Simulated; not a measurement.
**BNH3 (quartet): correlated methods under varied settings at distance B1–H4 along a hydrogen transfer = 1.330 Å**

What do other methods and options give for BNH3 (quartet) at this geometry, and how long do they take?

Method: the settings change from run to run; program: unnamed code, Gaussian basis.

15 further runs of the same task are left out: 6 for a known fault of the program, 1 for a mislabelled method, 7 that didn't finish, 1 set aside as unsound or not needed.

## 1. The system

The geometry derives from fragments relaxed apart (PBE0/def2-TZVP) and kept rigid, so it is no stationary point. A hydrogen atom is moved between rigid fragments.

5 atoms, charge 0, spin multiplicity 4.

Atoms are counted from 1 here; the program's logs count them from 0.

Bond lengths: B1–H2 1.193 Å, B1–H3 1.193 Å, B1–H4 1.330 Å, H4–N5 1.223 Å. Angles: H2–B1–H3 120.0°, H2–B1–H4 120.0°, H3–B1–H4 120.0°, B1–H4–N5 180.0°.

Geometry (Å):

```
B    -1.2893    0.0000    0.0000
H    -1.8861    1.0336    0.0000
H    -1.8861   -1.0336    0.0000
H     0.0407    0.0000    0.0000
N     1.2637    0.0000    0.0000
```

## 2. NEVPT2(7,7)/6-31G

File in.yaml:

```yaml
crystal:
  periodic: [false, false, false]
  atoms:
    - {symbol: B, position_ang: [-1.289323, 0.000000, 0.000000]}
    - {symbol: H, position_ang: [-1.886057, 1.033571, 0.000000]}
    - {symbol: H, position_ang: [-1.886057, -1.033571, 0.000000]}
    - {symbol: H, position_ang: [0.040677, 0.000000, 0.000000]}
    - {symbol: N, position_ang: [1.263677, 0.000000, 0.000000]}
basis:
  gaussian: {orbitals: 6-31G}
magnetization: {spin_polarized: false, initial_magnetization: 3}
correlation: {method: sc_nevpt2, electrons: outside_noble_gas, active_space: {window: {electrons: 7, orbitals: 7}, states: [{multiplicity: 4, weights: [1, 0.5, 0.5]}, {multiplicity: 6, weights: [1]}], root: 1}}
output: {forces: true}
```

Command:

```
dft run in.yaml --threads 1 --pin off --events-out ev --progress --plain --max-ram 2393MiB
```

Output, shortened:

```text
Functional definition: HF
  name "HF"
  cite "Fock, Z. Phys. 61, 126 (1930) doi:10.1007/BF01340294"
  parent pbe
[...]
546 factors; integrals over basis functions are off by at most 1.2e-7 eV
[...]
mean field -2195.06443424 eV, -80.6671300900 hartree, gradient 1.9e-6 eV, S^2 3.750000; 3 other end points of the search recorded, 0 dependent functions left out
reference -2195.06443424 eV, -80.6671300900 hartree; 9, 6 occupied and 15, 18 virtual orbitals, 546 factors
state -2195.69485483 eV, -80.6902976195 hartree
state -2193.29980428 eV, -80.6022811355 hartree
state -2190.07712375 eV, -80.4838498102 hartree
state -2195.69485483 eV, -80.6902976195 hartree; corrected -2197.92957440 eV, -80.7724220490 hartree
state -2193.29980428 eV, -80.6022811355 hartree; corrected -2195.90763642 eV, -80.6981171987 hartree
state -2190.07712375 eV, -80.4838498102 hartree; corrected -2192.48724681 eV, -80.5724201990 hartree
state -2190.37497538 eV, -80.4947956558 hartree
state -2190.37497538 eV, -80.4947956558 hartree; corrected -2192.73094699 eV, -80.5813760156 hartree
state -2195.70544472 eV, -80.6906867907 hartree
state -2193.66664960 eV, -80.6157624520 hartree
state -2190.10167719 eV, -80.4847521326 hartree
state -2195.70544472 eV, -80.6906867907 hartree; corrected -2197.96525842 eV, -80.7737334126 hartree
state -2193.66664960 eV, -80.6157624520 hartree; corrected -2196.01968865 eV, -80.7022350422 hartree
state -2190.10167719 eV, -80.4847521326 hartree; corrected -2192.68923901 eV, -80.5798432755 hartree
state -2189.82060628 eV, -80.4744229672 hartree
state -2189.82060628 eV, -80.4744229672 hartree; corrected -2192.05921388 eV, -80.5566902788 hartree
state -2195.69485483 eV, -80.6902976195 hartree; corrected -2197.92957440 eV, -80.7724220490 hartree
state -2193.29980428 eV, -80.6022811355 hartree; corrected -2195.90763642 eV, -80.6981171987 hartree
state -2190.07712375 eV, -80.4838498102 hartree; corrected -2192.48724681 eV, -80.5724201990 hartree
state -2190.37497538 eV, -80.4947956558 hartree; corrected -2192.73094699 eV, -80.5813760156 hartree
[...]
Total energy: -2195.90763642 eV, -80.6981171987 hartree
Atom 0 at    -1.289323     0.000000     0.000000 Å, force    -4.477410     0.000000    -0.000000 eV/Å
Atom 1 at    -1.886057     1.033571     0.000000 Å, force     1.361160     0.702049     0.000000 eV/Å
Atom 2 at    -1.886057    -1.033571     0.000000 Å, force     1.361160    -0.702049     0.000000 eV/Å
Atom 3 at     0.040677     0.000000     0.000000 Å, force     3.448790    -0.000000    -0.000000 eV/Å
Atom 4 at     1.263677     0.000000     0.000000 Å, force    -1.693700     0.000000     0.000000 eV/Å
Dipole moment:     0.427294    -0.000000    -0.000000 e Å
```

Wall time 1.6 s (1 thread of Arm Neoverse V2, shared host).

From the report: 112 determinants; active occupations (of the averaged states) 1.95, 1.50, 1.01, 1.00, 0.86, 0.66, 0.03.

## 3. NEVPT4(SD)(3,7)/STO-3G

File in.yaml:

```yaml
crystal:
  periodic: [false, false, false]
  atoms:
    - {symbol: B, position_ang: [-1.289323, 0.000000, 0.000000]}
    - {symbol: H, position_ang: [-1.886057, 1.033571, 0.000000]}
    - {symbol: H, position_ang: [-1.886057, -1.033571, 0.000000]}
    - {symbol: H, position_ang: [0.040677, 0.000000, 0.000000]}
    - {symbol: N, position_ang: [1.263677, 0.000000, 0.000000]}
basis:
  gaussian: {orbitals: STO-3G}
magnetization: {spin_polarized: false, initial_magnetization: 3}
correlation: {method: fic_nevpt4_sd, electrons: outside_noble_gas, active_space: {window: {electrons: 3, orbitals: 7}}}
```

Launched as before.

Output:

```text
Functional definition: HF
  name "HF"
  cite "Fock, Z. Phys. 61, 126 (1930) doi:10.1007/BF01340294"
  parent pbe
  exchange = exact_x
  correlation = 0
167 factors; integrals over basis functions are off by at most 3.3e-5 eV
mean field evaluation 1: about -2167.0455 eV, gradient 1.1e1 eV
mean field evaluation 2: about -2167.0877 eV, gradient 1.1e1 eV
mean field evaluation 4: about -2168.3868 eV, gradient 1.7e0 eV
mean field evaluation 8: about -2168.4579 eV, gradient 6.4e-2 eV
mean field -2168.45797382 eV, -79.6893607044 hartree, gradient 2.4e-6 eV, S^2 3.750000; 0 other end points of the search recorded, 0 dependent functions left out
reference -2168.45797382 eV, -79.6893607044 hartree; 9, 6 occupied and 4, 7 virtual orbitals, 167 factors
state -2168.45879509 eV, -79.6893908855 hartree
state -2168.45879509 eV, -79.6893908855 hartree; corrected -2170.17217462 eV, -79.7523564217 hartree
Total energy: -2170.17217462 eV, -79.7523564217 hartree
```

It took 0.39 s on 1 thread of Arm Neoverse V2, shared host.

From the report: 12 determinants; active occupations 1.00, 1.00, 1.00, 0.00, 0.00, 0.00, 0.00.

## 4. NEVPT2(3,4)/cc-pVDZ

Edit in.yaml of step 3 so:

```diff
@@ -9,4 +9,5 @@
 basis:
-  gaussian: {orbitals: STO-3G}
+  gaussian: {orbitals: cc-pVDZ, fitting: {mean_field: def2-universal-jkfit}}
 magnetization: {spin_polarized: false, initial_magnetization: 3}
-correlation: {method: fic_nevpt4_sd, electrons: outside_noble_gas, active_space: {window: {electrons: 3, orbitals: 7}}}
+correlation: {method: sc_nevpt2, electrons: outside_noble_gas, active_space: {window: {electrons: 3, orbitals: 4}}}
+accuracy: high
```

Same command.

Output:

```text
Functional definition: HF
  name "HF"
  cite "Fock, Z. Phys. 61, 126 (1930) doi:10.1007/BF01340294"
  parent pbe
  exchange = exact_x
  correlation = 0
206 factors; integrals over basis functions are off by at most 2.6e-1 eV
mean field evaluation 1: about -2194.4653 eV, gradient 1.2e1 eV
mean field evaluation 2: about -2195.5491 eV, gradient 4.6e0 eV
mean field evaluation 4: about -2195.7511 eV, gradient 8.9e-1 eV
mean field evaluation 8: about -2195.7797 eV, gradient 8.6e-7 eV
mean field evaluation 16: about -2193.5216 eV, gradient 1.3e0 eV
mean field -2195.77965882 eV, -80.6934141087 hartree, gradient 8.5e-9 eV, S^2 3.750000; 3 other end points of the search recorded, 0 dependent functions left out
reference -2195.77965882 eV, -80.6934141087 hartree; 9, 6 occupied and 34, 37 virtual orbitals, 206 factors
state -2195.77965882 eV, -80.6934141087 hartree
state -2195.77965882 eV, -80.6934141087 hartree; corrected -2201.05218786 eV, -80.8871759770 hartree
WARN: 1 active orbitals are nearly empty or full. The corrections depend on them more than the energy does, and are more stable in an active space without them
Total energy: -2201.05218786 eV, -80.8871759770 hartree
```

Wall time 0.36 s (1 thread of Arm Neoverse V2, shared host).

From the report: 2 determinants; active occupations 1.00, 1.00, 1.00, 0.00. The report marks this result as in doubt.

## 5. CCSD(T)/def2-SVP

File in.yaml:

```yaml
crystal:
  periodic: [false, false, false]
  atoms:
    - {symbol: B, position_ang: [-1.289323, 0.000000, 0.000000]}
    - {symbol: H, position_ang: [-1.886057, 1.033571, 0.000000]}
    - {symbol: H, position_ang: [-1.886057, -1.033571, 0.000000]}
    - {symbol: H, position_ang: [0.040677, 0.000000, 0.000000]}
    - {symbol: N, position_ang: [1.263677, 0.000000, 0.000000]}
basis:
  gaussian: {orbitals: def2-SVP}
magnetization: {spin_polarized: true, initial_magnetization: 3}
hamiltonian: {xc: {name: PBE}}
correlation: {method: ccsd_t, electrons: valence}
scf: {lower_state_search: full}
```

Same command.

Output, shortened:

```text
Functional definition: PBE
  name "PBE"
  cite "Perdew, Burke & Ernzerhof, Phys. Rev. Lett. 77, 3865 (1996) doi:10.1103/PhysRevLett.77.3865"
  parent pbe
[...]
441 factors; integrals over basis functions are off by at most 1.3e-3 eV
[...]
mean field -2203.02908127 eV, -80.9598254699 hartree, gradient 6.9e-6 eV, S^2 3.754812; 10 other end points of the search recorded, 0 dependent functions left out
2 core orbitals not correlated: weight in the atoms' cores, before any rotation towards them, 1.000 or more for the frozen orbitals, at most 0.000 for the correlated occupied ones
reference -2193.53780181 eV, -80.6110273833 hartree; 7, 4 occupied and 34, 37 virtual orbitals, 441 factors
second order -5.24859619 eV of doubles, -0.29878593 eV of singles
cycle   1  -6.16601885 eV  change   -6.2e-1 eV  update   5.4e-2
[...]
cycle  10  -6.40519197 eV  change    4.0e-6 eV  update   7.3e-6
perturbative correction -0.12426094 eV, -0.0045665054 hartree
Total energy: -2200.06725473 eV, -80.8509803520 hartree
```

It took 3.6 s on 1 thread of Arm Neoverse V2, shared host.

From the report: ⟨S²⟩ of the determinant 3.755 (pure quartet: 3.75); correlation -6.5295 eV; T1 0.022; largest double amplitude 0.04. The orbitals are Kohn-Sham ones, so correlation energy and T1 don't compare with those on Hartree-Fock orbitals.

## 6. The runs in one table

Where basis and cores are those of an earlier UCCSDT(Q)/cc-pVDZ run (-2202.2462 eV), and the state is the same kind, the miss against it is given. † marks a result that the program doubts.

```
                                           level         correlated  functions  energy (eV)  from UCCSDT(Q) (meV)    time
NEVPT2(7,7)/6-31G (excited root 1 of an average)  outside noble gas         24   -2195.9076                         1.6 s
                          NEVPT4(SD)(3,7)/STO-3G  outside noble gas         13   -2170.1722                        0.39 s
                           NEVPT2(3,4)/cc-pVDZ †  outside noble gas         43   -2201.0522                1194.0  0.36 s
              CCSD(T)/def2-SVP (on PBE orbitals)            valence         43   -2200.0673                         3.6 s
```

## 7. What came out

```
quantity                                      value
    runs                                          4
quickest              NEVPT2(3,4)/cc-pVDZ †, 0.36 s
 slowest  CCSD(T)/def2-SVP (on PBE orbitals), 3.6 s
```

In words: Total energies in different bases, with other cores or another treatment of relativity can't be set against each other. CCSD(T)/def2-SVP (on PBE orbitals) took 10 times as long as NEVPT2(3,4)/cc-pVDZ †; the jobs differ in more than the method.
